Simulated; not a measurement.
# CHN (singlet): correlated methods under varied settings at distance C2–H3 = 1.322 Å

What do other methods and options give for CHN (singlet) at this geometry, and how long do they take?

The runs use an electronic-structure code, Gaussian basis; the settings change from run to run.

16 further runs of the same task are left out: 13 that didn't finish, 3 set aside as unsound or not needed.

### 1 The geometry

The geometry derives from a PBE0/def2-TZVP stationary point (not a proven minimum). One bond is set to the value named and the two fragments are kept rigid.

3 atoms, charge 0, spin multiplicity 1.

Atoms are counted from 1 here; the program's logs count them from 0.

Bond lengths: N1–C2 1.146 Å, C2–H3 1.322 Å. Angles: N1–C2–H3 180.0°.

### 2 MP2 on RHF/6-31G

File in.yaml:

```yaml
crystal:
  periodic: [false, false, false]
  atoms:
    - {symbol: N, position_ang: [0.000000, 0.000000, -1.204404]}
    - {symbol: C, position_ang: [0.000000, 0.000000, -0.058798]}
    - {symbol: H, position_ang: [0.000000, 0.000000, 1.263202]}
basis:
  gaussian: {orbitals: 6-31G}
magnetization: {spin_polarized: false}
correlation: {method: mp2, electrons: outside_noble_gas}
output: {forces: true}
```

Run with:

```bash
$ dft run in.yaml --threads 1 --pin off --events-out ev --progress --plain --max-ram 2393MiB
```

The program printed:

```text
Functional definition: HF
  name "HF"
  cite "Fock, Z. Phys. 61, 126 (1930) doi:10.1007/BF01340294"
  parent pbe
  exchange = exact_x
  correlation = 0
291 factors; integrals over basis functions are off by at most 1.9e-4 eV
mean field evaluation 1: about -2522.6317 eV, gradient 3.0e1 eV
mean field evaluation 2: about -2522.6434 eV, gradient 3.0e1 eV
mean field evaluation 4: about -2524.9367 eV, gradient 2.3e0 eV
mean field evaluation 8: about -2524.9734 eV, gradient 2.7e-4 eV
a density is far from that of the atoms, so the factors are made again for it
316 factors; integrals over basis functions are off by at most 3.6e-5 eV
mean field evaluation 16: about -2524.9736 eV, gradient 3.7e-6 eV
mean field -2524.97360684 eV, -92.7910685626 hartree, gradient 3.7e-6 eV, S^2 0.000000; 1 other end points of the search recorded, 0 dependent functions left out
2 core orbitals not correlated: weight in the atoms' cores, before any rotation towards them, 1.000 or more for the frozen orbitals, at most 0.000 for the correlated occupied ones
reference -2524.97360684 eV, -92.7910685626 hartree; 5, 5 occupied and 13, 13 virtual orbitals, 316 factors
second order -5.88371312 eV of doubles, -0.00000000 eV of singles
the calculation of the forces begins
Total energy: -2530.85731996 eV, -93.0072910317 hartree
Atom 0 at     0.000000     0.000000    -1.204404 Å, force     0.000000     0.000000    -6.445875 eV/Å
Atom 1 at     0.000000     0.000000    -0.058798 Å, force    -0.000000    -0.000000    11.629720 eV/Å
Atom 2 at     0.000000     0.000000     1.263202 Å, force     0.000000     0.000000    -5.183844 eV/Å
Dipole moment:    -0.000000    -0.000000     0.673274 e Å
```

Wall time 0.27 s (1 thread of Arm Neoverse V1, shared host).

### 3 HF/aug-cc-pVDZ

Edit in.yaml of step 2 so:

```diff
@@ -7,5 +7,6 @@
 basis:
-  gaussian: {orbitals: 6-31G}
+  gaussian: {orbitals: aug-cc-pVDZ}
 magnetization: {spin_polarized: false}
-correlation: {method: mp2, electrons: outside_noble_gas}
-output: {forces: true}
+hamiltonian: {xc: hf}
+accuracy: high
+output: {forces: true, orbitals: {seedname: orbitals}}
```

Same command.

The program printed (excerpt; [...] marks lines left out):

```text
Functional definition: HF
  name "HF"
  cite "Fock, Z. Phys. 61, 126 (1930) doi:10.1007/BF01340294"
  parent pbe
[...]
961 factors; integrals over basis functions are off by at most 3.3e-9 eV
[...]
mean field -2526.70453414 eV, -92.8546789677 hartree, gradient 1.5e-8 eV, S^2 0.000000; 0 other end points of the search recorded, 0 dependent functions left out
[...]
reference -2526.70453414 eV, -92.8546789677 hartree; 7, 7 occupied and 48, 48 virtual orbitals, 961 factors
Total energy: -2526.70453414 eV, -92.8546789677 hartree
Atom 0 at     0.000000     0.000000    -1.204404 Å, force     0.000000    -0.000000     1.360849 eV/Å
Atom 1 at     0.000000     0.000000    -0.058798 Å, force    -0.000000     0.000000     4.306854 eV/Å
Atom 2 at     0.000000     0.000000     1.263202 Å, force     0.000000    -0.000000    -5.667703 eV/Å
Dipole moment:    -0.000000    -0.000000     0.765006 e Å
```

It took 0.94 s on 1 thread of Arm Neoverse V1, shared host.

### 4 CISD/6-31G*

File in.yaml:

```yaml
crystal:
  periodic: [false, false, false]
  atoms:
    - {symbol: N, position_ang: [0.000000, 0.000000, -1.204404]}
    - {symbol: C, position_ang: [0.000000, 0.000000, -0.058798]}
    - {symbol: H, position_ang: [0.000000, 0.000000, 1.263202]}
basis:
  gaussian: {orbitals: "6-31G*"}
correlation: {active_space: {ras: {orbitals: [7, 0, 25], electrons: 14, max_holes: 2, max_particles: 2}, fixed_orbitals: true}}
accuracy: high
```

Launched as before.

The program printed:

```text
Functional definition: HF
  name "HF"
  cite "Fock, Z. Phys. 61, 126 (1930) doi:10.1007/BF01340294"
  parent pbe
  exchange = exact_x
  correlation = 0
596 factors; integrals over basis functions are off by at most 3.0e-9 eV
mean field evaluation 1: about -2523.9448 eV, gradient 3.0e1 eV
mean field evaluation 2: about -2523.9461 eV, gradient 3.0e1 eV
mean field evaluation 4: about -2526.2390 eV, gradient 2.5e0 eV
mean field evaluation 8: about -2526.2767 eV, gradient 3.6e-4 eV
mean field -2526.27673447 eV, -92.8389576198 hartree, gradient 2.6e-8 eV, S^2 0.000000; 0 other end points of the search recorded, 0 dependent functions left out
reference -2526.27673447 eV, -92.8389576198 hartree; 7, 7 occupied and 25, 25 virtual orbitals, 596 factors
state -2533.93579039 eV, -93.1204227333 hartree
Total energy: -2533.93579039 eV, -93.1204227333 hartree
```

Wall time 1.2 s (1 thread of Arm Neoverse V1, shared host).

From the report: 12,958 determinants.

### 5 BCCD on UHF/cc-pVDZ

File in.yaml:

```yaml
crystal:
  periodic: [false, false, false]
  atoms:
    - {symbol: N, position_ang: [0.000000, 0.000000, -1.204404]}
    - {symbol: C, position_ang: [0.000000, 0.000000, -0.058798]}
    - {symbol: H, position_ang: [0.000000, 0.000000, 1.263202]}
basis:
  gaussian: {orbitals: cc-pVDZ, fitting: {mean_field: def2-universal-jkfit}}
magnetization: {spin_polarized: true, initial_magnetization: 0}
correlation: {method: bccd, electrons: all}
output: {forces: true}
```

Launched as before.

The program printed (excerpt; [...] marks lines left out):

```text
Functional definition: HF
  name "HF"
  cite "Fock, Z. Phys. 61, 126 (1930) doi:10.1007/BF01340294"
  parent pbe
[...]
170 factors; integrals over basis functions are off by at most 3.6e-1 eV
[...]
mean field -2526.58598634 eV, -92.8503224163 hartree, gradient 2.6e-6 eV, S^2 0.000000; 2 other end points of the search recorded, 0 dependent functions left out
reference -2526.58598634 eV, -92.8503224163 hartree; 7, 7 occupied and 26, 26 virtual orbitals, 170 factors
second order -7.92775524 eV of doubles, -0.00000000 eV of singles
cycle   1  -7.82582369 eV  change    1.0e-1 eV  update   8.0e-2
[...]
cycle  13  -8.18272231 eV  change    2.0e-8 eV  update   1.8e-7
[...]
Total energy: -2534.76870864 eV, -93.1510319146 hartree
Atom 0 at     0.000000     0.000000    -1.204404 Å, force    -0.000000    -0.000000    -3.096720 eV/Å
Atom 1 at     0.000000     0.000000    -0.058798 Å, force     0.000000     0.000000     8.143172 eV/Å
Atom 2 at     0.000000     0.000000     1.263202 Å, force    -0.000000    -0.000000    -5.046451 eV/Å
Dipole moment:     0.000000     0.000000     0.645323 e Å
```

It took 2.1 s on 1 thread of Arm Neoverse V1, shared host.

From the report: ⟨S²⟩ of the determinant 0.000 (pure singlet: 0.00); correlation -8.1827 eV; largest double amplitude 0.10.

### 6 NEVPT2(2,4)/def2-mTZVP

File in.yaml:

```yaml
crystal:
  periodic: [false, false, false]
  atoms:
    - {symbol: N, position_ang: [0.000000, 0.000000, -1.204404]}
    - {symbol: C, position_ang: [0.000000, 0.000000, -0.058798]}
    - {symbol: H, position_ang: [0.000000, 0.000000, 1.263202]}
basis:
  gaussian: {orbitals: def2-mTZVP}
hamiltonian: {pseudopotentials: {relativity: none}}
correlation: {method: sc_nevpt2, electrons: valence, active_space: {window: {electrons: 2, orbitals: 4}}}
accuracy: high
scf: {lower_state_search: light}
output: {forces: true}
```

The command is unchanged.

The program printed (excerpt; [...] marks lines left out):

```text
Functional definition: HF
  name "HF"
  cite "Fock, Z. Phys. 61, 126 (1930) doi:10.1007/BF01340294"
  parent pbe
[...]
705 factors; integrals over basis functions are off by at most 3.8e-9 eV
[...]
mean field -2527.08381638 eV, -92.8686173332 hartree, gradient 1.6e-8 eV, S^2 0.000000; 0 other end points of the search recorded, 0 dependent functions left out
reference -2527.08381638 eV, -92.8686173332 hartree; 7, 7 occupied and 34, 34 virtual orbitals, 705 factors
state -2527.94549677 eV, -92.9002835031 hartree
state -2527.94549677 eV, -92.9002835031 hartree; corrected -2535.16177074 eV, -93.1654766805 hartree
[...]
Total energy: -2535.16177074 eV, -93.1654766805 hartree
Atom 0 at     0.000000     0.000000    -1.204404 Å, force     0.000000     0.000000    -2.271369 eV/Å
Atom 1 at     0.000000     0.000000    -0.058798 Å, force    -0.000000     0.000000     7.560694 eV/Å
Atom 2 at     0.000000     0.000000     1.263202 Å, force     0.000000    -0.000000    -5.289325 eV/Å
Dipole moment:     0.000000     0.000000     0.762892 e Å
```

Wall time 2.3 s (1 thread of Arm Neoverse V1, shared host).

From the report: 10 determinants; active occupations 1.94, 0.06, 0.00, 0.00.

### 7 CCSD/6-31G

File in.yaml:

```yaml
crystal:
  periodic: [false, false, false]
  atoms:
    - {symbol: N, position_ang: [0.000000, 0.000000, -1.204404]}
    - {symbol: C, position_ang: [0.000000, 0.000000, -0.058798]}
    - {symbol: H, position_ang: [0.000000, 0.000000, 1.263202]}
basis:
  gaussian: {orbitals: 6-31G, point_charges: [{charge: -0.50, position_ang: [2.868, -0.818, -0.181]}]}
magnetization: {spin_polarized: true, initial_magnetization: 0}
hamiltonian: {xc: {name: r2SCAN}, pseudopotentials: {relativity: none}}
correlation: {method: ccsd, electrons: outside_noble_gas}
accuracy: high
```

The command is unchanged.

The program printed (excerpt; [...] marks lines left out):

```text
Functional definition: r2SCAN
  name "r2SCAN"
  cite "Furness, Kaplan, Ning, Perdew & Sun, J. Phys. Chem. Lett. 11, 8208 (2020) doi:10.1021/acs.jpclett.0c02405"
  cite "Furness, Kaplan, Ning, Perdew & Sun, J. Phys. Chem. Lett. 11, 9248 (2020) doi:10.1021/acs.jpclett.0c03077"
  parent r2scan
[...]
460 factors; integrals over basis functions are off by at most 3.2e-9 eV
[...]
mean field -2538.91835131 eV, -93.3035284701 hartree, gradient 1.5e-8 eV, S^2 0.000000; 0 other end points of the search recorded, 0 dependent functions left out
2 core orbitals not correlated: weight in the atoms' cores, before any rotation towards them, 1.000 or more for the frozen orbitals, at most 0.000 for the correlated occupied ones
reference -2524.77168513 eV, -92.7836480769 hartree; 5, 5 occupied and 13, 13 virtual orbitals, 460 factors
second order -6.17708965 eV of doubles, -0.17333445 eV of singles
cycle   1  -5.76179465 eV  change    5.8e-1 eV  update   8.9e-2
[...]
cycle  22  -6.19025259 eV  change   5.4e-10 eV  update  3.2e-10
Total energy: -2530.96193773 eV, -93.0111356638 hartree
```

Run time: 2.8 s. Hardware: 1 thread of Arm Neoverse V1, shared host.

From the report: ⟨S²⟩ of the determinant 0.000 (pure singlet: 0.00); correlation -6.1903 eV; T1 0.011; largest double amplitude 0.11. The orbitals are Kohn-Sham ones, so correlation energy and T1 don't compare with those on Hartree-Fock orbitals.

### 8 MP2 on RHF/6-31G

File in.yaml:

```yaml
crystal:
  periodic: [false, false, false]
  atoms:
    - {symbol: N, position_ang: [0.000000, 0.000000, -1.204404]}
    - {symbol: C, position_ang: [0.000000, 0.000000, -0.058798]}
    - {symbol: H, position_ang: [0.000000, 0.000000, 1.263202]}
basis:
  gaussian: {orbitals: 6-31G}
magnetization: {spin_polarized: false}
correlation: {method: mp2, electrons: all}
```

Same command.

The program printed:

```text
Functional definition: HF
  name "HF"
  cite "Fock, Z. Phys. 61, 126 (1930) doi:10.1007/BF01340294"
  parent pbe
  exchange = exact_x
  correlation = 0
291 factors; integrals over basis functions are off by at most 1.9e-4 eV
mean field evaluation 1: about -2522.6317 eV, gradient 3.0e1 eV
mean field evaluation 2: about -2522.6434 eV, gradient 3.0e1 eV
mean field evaluation 4: about -2524.9367 eV, gradient 2.3e0 eV
mean field evaluation 8: about -2524.9734 eV, gradient 2.7e-4 eV
a density is far from that of the atoms, so the factors are made again for it
316 factors; integrals over basis functions are off by at most 3.6e-5 eV
mean field evaluation 16: about -2524.9736 eV, gradient 3.7e-6 eV
mean field -2524.97360684 eV, -92.7910685626 hartree, gradient 3.7e-6 eV, S^2 0.000000; 1 other end points of the search recorded, 0 dependent functions left out
reference -2524.97360684 eV, -92.7910685626 hartree; 7, 7 occupied and 13, 13 virtual orbitals, 316 factors
second order -5.94790198 eV of doubles, -0.00000000 eV of singles
Total energy: -2530.92150882 eV, -93.0096499288 hartree
```

Run time: 0.18 s. Hardware: 1 thread of Arm Neoverse V1, shared host.

### 9 CCSD(T) on UHF/def2-mTZVP

Edit in.yaml of step 8 so:

```diff
@@ -7,4 +7,4 @@
 basis:
-  gaussian: {orbitals: 6-31G}
-magnetization: {spin_polarized: false}
-correlation: {method: mp2, electrons: all}
+  gaussian: {orbitals: def2-mTZVP}
+magnetization: {spin_polarized: true, initial_magnetization: 0}
+correlation: {method: ccsd_t, electrons: outside_noble_gas, diis_vectors: 12}
```

Same command.

The program printed (excerpt; [...] marks lines left out):

```text
Functional definition: HF
  name "HF"
  cite "Fock, Z. Phys. 61, 126 (1930) doi:10.1007/BF01340294"
  parent pbe
[...]
367 factors; integrals over basis functions are off by at most 8.9e-4 eV
[...]
mean field -2527.08379537 eV, -92.8686165608 hartree, gradient 3.3e-6 eV, S^2 0.000000; 2 other end points of the search recorded, 0 dependent functions left out
2 core orbitals not correlated: weight in the atoms' cores, before any rotation towards them, 1.000 or more for the frozen orbitals, at most 0.000 for the correlated occupied ones
reference -2527.08379537 eV, -92.8686165608 hartree; 5, 5 occupied and 34, 34 virtual orbitals, 367 factors
second order -8.12714727 eV of doubles, -0.00000000 eV of singles
cycle   1  -7.90902604 eV  change    2.2e-1 eV  update   8.4e-2
[...]
cycle   9  -8.33259751 eV  change    4.0e-6 eV  update   1.0e-5
perturbative correction -0.39548023 eV, -0.0145336303 hartree
Total energy: -2535.81187311 eV, -93.1893675016 hartree
```

Wall time 1.1 s (1 thread of Arm Neoverse V1, shared host).

From the report: ⟨S²⟩ of the determinant 0.000 (pure singlet: 0.00); correlation -8.7281 eV; T1 0.015; largest double amplitude 0.08.

### 10 CCSDT(Q) on RHF/6-31G

File in.yaml:

```yaml
crystal:
  periodic: [false, false, false]
  atoms:
    - {symbol: N, position_ang: [0.000000, 0.000000, -1.204404]}
    - {symbol: C, position_ang: [0.000000, 0.000000, -0.058798]}
    - {symbol: H, position_ang: [0.000000, 0.000000, 1.263202]}
basis:
  gaussian: {orbitals: 6-31G}
magnetization: {spin_polarized: false}
correlation: {method: ccsdt_q, electrons: outside_noble_gas}
scf: {lower_state_search: off}
```

The command is unchanged.

The program printed (excerpt; [...] marks lines left out):

```text
Functional definition: HF
  name "HF"
  cite "Fock, Z. Phys. 61, 126 (1930) doi:10.1007/BF01340294"
  parent pbe
[...]
446 factors; integrals over basis functions are off by at most 1.2e-7 eV
[...]
mean field -2524.97361176 eV, -92.7910687435 hartree, gradient 4.1e-6 eV, S^2 0.000000; 0 other end points of the search recorded, 0 dependent functions left out
2 core orbitals not correlated: weight in the atoms' cores, before any rotation towards them, 1.000 or more for the frozen orbitals, at most 0.000 for the correlated occupied ones
reference -2524.97361176 eV, -92.7910687435 hartree; 5, 5 occupied and 13, 13 virtual orbitals, 446 factors
second order -5.88371905 eV of doubles, -0.00000000 eV of singles
cycle   1  -5.60706537 eV  change    2.8e-1 eV  update   9.1e-2
[...]
cycle  14  -6.20200792 eV  change    2.4e-7 eV  update   4.4e-7
perturbative correction -0.04029454 eV, -0.0014807971 hartree
Total energy: -2531.21591422 eV, -93.0204691279 hartree
Checks for a lower state left out: stability, starts, cluster_reference, orbital_swaps, neighbouring_geometries, increment
```

Run time: 0.79 s. Hardware: 1 thread of Arm Neoverse V1, shared host.

From the report: correlation -6.2423 eV; T1 0.014; largest double amplitude 0.12.

### 11 All runs side by side

Where basis and cores are those of an earlier FCI/6-31G run (-2531.2148 eV), and the state is the same kind, the miss against it is given.

```tsv
level	correlated	functions	energy (eV)	from FCI (meV)	time
MP2 on RHF/6-31G	outside noble gas	20	-2530.8573	357.5	0.27 s
HF/aug-cc-pVDZ		55	-2526.7045		0.94 s
CISD/6-31G*	all	32	-2533.9358		1.2 s
BCCD on UHF/cc-pVDZ	all	33	-2534.7687		2.1 s
NEVPT2(2,4)/def2-mTZVP	valence	41	-2535.1618		2.3 s
CCSD/6-31G (beside a point charge, on r2SCAN orbitals)	outside noble gas	20	-2530.9619		2.8 s
MP2 on RHF/6-31G	all	20	-2530.9215		0.18 s
CCSD(T) on UHF/def2-mTZVP	outside noble gas	41	-2535.8119		1.1 s
CCSDT(Q) on RHF/6-31G	outside noble gas	20	-2531.2159	-1.1	0.79 s
```

### 12 Results

```
quantity                                                          value
    runs                                                              9
quickest                                       MP2 on RHF/6-31G, 0.18 s
 slowest  CCSD/6-31G (beside a point charge, on r2SCAN orbitals), 2.8 s
```

What this shows: Total energies in different bases, with other cores or another treatment of relativity can't be set against each other. CCSD/6-31G (beside a point charge, on r2SCAN orbitals) took 16 times as long as MP2 on RHF/6-31G; the jobs differ in more than the method. Among the correlated runs with a miss given, it spans -1 to +358 meV.
